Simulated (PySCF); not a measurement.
# AlH (SMILES [AlH]) at wB97M-V/pcseg-2 (nlc grid 1)

Aim: the vertical singlet–triplet gap of AlH at wB97M-V/pcseg-2 (nlc grid 1), from 2 runs. The job is set up through a Python script.

The calculation is run with PySCF 2.14.0.

### 1 The structure to begin with

AlH has 2 atoms, charge 0, and is taken as a singlet. As SMILES, `[AlH]`. Geometry: a GFN2-xTB relaxation, a rough one for these elements and not checked as a minimum.

Bond lengths: Al1–H2 1.613 Å.

### 2 The energy at wB97M-V/pcseg-2 (nlc grid 1)

input.py reads:

```python
from pyscf import gto, dft

system = gto.M(
    atom='''
Al     0.000000     0.000000     0.000000
H      0.000000     0.000000     3.049016
''',
    max_memory=1860,
    unit='bohr',
    verbose=4,
    charge=0,
    basis='pcseg-2',
)

mf = dft.RKS(system, xc='wb97m-v')
mf.nlcgrids.level = 1
mf.conv_tol = 1e-10
mf.grids.level = 4
mf.kernel()
if not mf.converged:
    mf = mf.newton().run(mf.mo_coeff, mf.mo_occ)

e_final = mf.e_tot
print('E(%s) = %.9f' % ('WB97M-V', e_final))
```

The run is started by

```
$ OMP_NUM_THREADS=1 python input.py
```

Log:

```text
PySCF version 2.14.0

[INPUT] num. atoms = 2
[INPUT] num. electrons = 14
[INPUT] charge = 0
[INPUT] spin (= nelec alpha-beta = 2S) = 0
[INPUT] symmetry False subgroup None
[INPUT] Mole.unit = bohr
[INPUT] Symbol           X                Y                Z      unit          X                Y                Z       unit  Magmom
[INPUT]  1 Al     0.000000000000   0.000000000000   0.000000000000 AA    0.000000000000   0.000000000000   0.000000000000 Bohr   0.0
[INPUT]  2 H      0.000000000000   0.000000000000   1.613469782930 AA    0.000000000000   0.000000000000   3.049016000000 Bohr   0.0

nuclear repulsion = 4.2636706399704
number of shells = 7
number of NR pGTOs = 82
number of NR cGTOs = 48
basis = pcseg-2
ecp = {}

******** <class 'pyscf.dft.rks.RKS'> ********
method = RKS
initial guess = minao
damping factor = 0
level_shift factor = 0
DIIS = <class 'pyscf.scf.diis.CDIIS'>
diis_start_cycle = 1
diis_space = 8
diis_damp = 0
SCF conv_tol = 1e-10
SCF conv_tol_grad = None
SCF max_cycles = 50
direct_scf = True
direct_scf_tol = 1e-13
XC library pyscf.dft.libxc version 7.0.0
    S. Lehtola, C. Steigemann, M. J.T. Oliveira, and M. A.L. Marques.,  SoftwareX 7, 1–5 (2018)
XC functionals = wb97m-v
radial grids:
    Treutler-Ahlrichs [JCP 102, 346 (1995); DOI:10.1063/1.469408] (M4) radial grids

becke partition: Becke, JCP 88, 2547 (1988); DOI:10.1063/1.454033
pruning grids: <function nwchem_prune>
grids dens level: 4
symmetrized grids: False
atomic radii adjust function: <function treutler_atomic_radii_adjust>
** Following is NLC and NLC Grids **
NLC functional = wb97m-v
radial grids:
    Treutler-Ahlrichs [JCP 102, 346 (1995); DOI:10.1063/1.469408] (M4) radial grids

becke partition: Becke, JCP 88, 2547 (1988); DOI:10.1063/1.454033
pruning grids: <function nwchem_prune>
grids dens level: 1
symmetrized grids: False
atomic radii adjust function: <function treutler_atomic_radii_adjust>
small_rho_cutoff = 0
Set gradient conv threshold to 1e-05
Initial guess from minao.
tot grids = 44400
tot grids = 8824
init E= -242.774161009774
  HOMO = -0.190037498915554  LUMO = -0.0278955212821183  gap/eV = 4.41211
cycle= 1 E= -242.953049705424  delta_E= -0.179  |g|= 0.142  |ddm|= 1.09
  HOMO = -0.281139791002779  LUMO = -0.0102947372033827  gap/eV = 7.37007
cycle= 2 E= -242.961050457914  delta_E= -0.008  |g|= 0.0394  |ddm|= 0.282
  HOMO = -0.281855229650169  LUMO = -0.00509901672393449  gap/eV = 7.53092
cycle= 3 E= -242.961368288428  delta_E= -0.000318  |g|= 0.00536  |ddm|= 0.0512
  HOMO = -0.282050864447681  LUMO = -0.00460997761680203  gap/eV = 7.54955
cycle= 4 E= -242.961385307759  delta_E= -1.7e-05  |g|= 0.00116  |ddm|= 0.013
  HOMO = -0.281987462581382  LUMO = -0.00465350392105817  gap/eV = 7.54664
cycle= 5 E= -242.961386487386  delta_E= -1.18e-06  |g|= 0.000202  |ddm|= 0.00437
  HOMO = -0.282005369024079  LUMO = -0.00467956157801054  gap/eV = 7.54642
cycle= 6 E= -242.961386525808  delta_E= -3.84e-08  |g|= 3.6e-05  |ddm|= 0.00103
  HOMO = -0.282000596930937  LUMO = -0.00467716374734766  gap/eV = 7.54635
cycle= 7 E= -242.96138652698  delta_E= -1.17e-09  |g|= 8.47e-06  |ddm|= 0.000189
  HOMO = -0.281999336682293  LUMO = -0.00467623591269833  gap/eV = 7.54635
cycle= 8 E= -242.961386527089  delta_E= -1.09e-10  |g|= 1.13e-06  |ddm|= 6.38e-05
  HOMO = -0.281999513839132  LUMO = -0.0046763747895674  gap/eV = 7.54635
cycle= 9 E= -242.96138652709  delta_E= -1.36e-12  |g|= 1.27e-07  |ddm|= 8.42e-06
  HOMO = -0.281999490711708  LUMO = -0.00467635788874855  gap/eV = 7.54635
Extra cycle  E= -242.96138652709  delta_E= 1.42e-13  |g|= 3.65e-08  |ddm|= 1.38e-06
converged SCF energy = -242.96138652709
E(WB97M-V) = -242.961386527
```

Wall time 5.7 s (1 thread of Arm Neoverse V2, shared host); peak memory 0.22 GiB.

### 3 The triplet at the same level

run.py reads:

```python
from pyscf import gto, dft

mol = gto.M(
    atom='''
Al   0.000000   0.000000   0.000000
H    0.000000   0.000000   1.613470
''',
    max_memory=1860,
    basis='pcseg-2',
    charge=0,
    verbose=3,
    spin=2,
)

mf = dft.UKS(mol)
mf.xc = 'wb97m-v'
mf.conv_tol = 1e-10
mf.grids.level = 4
mf.nlcgrids.level = 1
mf.kernel()
if not mf.converged:
    mf = mf.newton().run(mf.mo_coeff, mf.mo_occ)

etot = mf.e_tot
print('Final energy', etot)
```

The run is started by

```
$ OMP_NUM_THREADS=1 python run.py
```

Log:

```text
WARN: HOMO -0.0278955194050148 >= LUMO -0.190037505177084

converged SCF energy = -242.885661243596  <S^2> = 2.0029513  2S+1 = 3.0019669
Final energy -242.88566124359647
```

Wall time 8.1 s (1 thread of Arm Neoverse V2, shared host); peak memory 0.23 GiB.

### 4 Outcome

Level: wB97M-V/pcseg-2 (nlc grid 1).

```
                                        quantity          value
                           singlet: total energy  -242.96139 Eh
                          singlet: dipole moment         0.20 D
                            singlet: HOMO energy       -7.67 eV
                            singlet: LUMO energy       -0.13 eV
                          singlet: HOMO–LUMO gap        7.55 eV
                           triplet: total energy  -242.88566 Eh
                          triplet: dipole moment         0.74 D
     triplet: HOMO energy (highest over α and β)       -5.62 eV
      triplet: LUMO energy (lowest over α and β)       -1.86 eV
                                   triplet: ⟨S²⟩          2.003
vertical energy of the triplet above the singlet       2.061 eV
```

What this shows: At this shape the triplet lies 2.06 eV (48 kcal/mol) above the singlet.
